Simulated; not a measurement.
Sb2Pt:
```
CELL_PARAMETERS angstrom
      6.46196     0.00000     0.00000
      0.00000     6.46196     0.00000
      0.00000     0.00000     6.46196
ATOMIC_POSITIONS crystal
  Sb 0.37460 0.12540 0.87460
  Sb 0.62540 0.87460 0.12540
  Sb 0.12540 0.87460 0.37460
  Sb 0.87460 0.12540 0.62540
  Sb 0.87460 0.37460 0.12540
  Sb 0.12540 0.62540 0.87460
  Sb 0.62540 0.62540 0.62540
  Sb 0.37460 0.37460 0.37460
  Pt 0.00000 0.50000 0.50000
  Pt 0.50000 0.50000 0.00000
  Pt 0.50000 0.00000 0.50000
  Pt 0.00000 0.00000 0.00000
```

Relaxed with PBEsol. Special points in fractions of this cell's reciprocal vectors: Γ (0.000, 0.000, 0.000); X (0.000, 0.500, 0.000); M (0.500, 0.500, 0.000); R (0.500, 0.500, 0.500); X1 (0.500, 0.000, 0.000).

### Question
List the band energies nearest the Fermi level at these points for PBEsol in a plane-wave PAW code.

### Answer
In eV from the Fermi level; about four levels below and three above (degenerate sets whole), none deeper than 8.9 eV; points with the same levels are listed once.

| k | below | above |
|---|---|---|
| Γ | -0.53 -0.53 -0.53 -0.02 -0.02 -0.02 | 0.86 3.24 3.24 3.24 |
| X | -1.45 -1.45 -0.65 -0.65 | 0.76 0.76 1.51 1.51 |
| M | -0.76 -0.76 -0.76 -0.76 | 1.71 1.71 1.71 1.71 |
| R | -0.07 -0.07 -0.07 -0.07 | 2.58 2.58 2.58 2.58 |

Space group Pa-3. Symmetry was held in the PBEsol relaxation. No spin polarisation was allowed. The measured gap is 0.11 eV (0 K or low temperature; as given in Y. Saeed, N. Singh, D. Parker et al., Journal of Applied Physics (2013), arXiv:1402.4256), which this level misses: it gives a metal with no gap, though the levels at the points listed leave one, since the bands close it elsewhere in the zone. Scalar-relativistic: spin–orbit coupling is off unless named, which matters more the heavier the elements.

Potentials: the later of the program's two PAW sets.
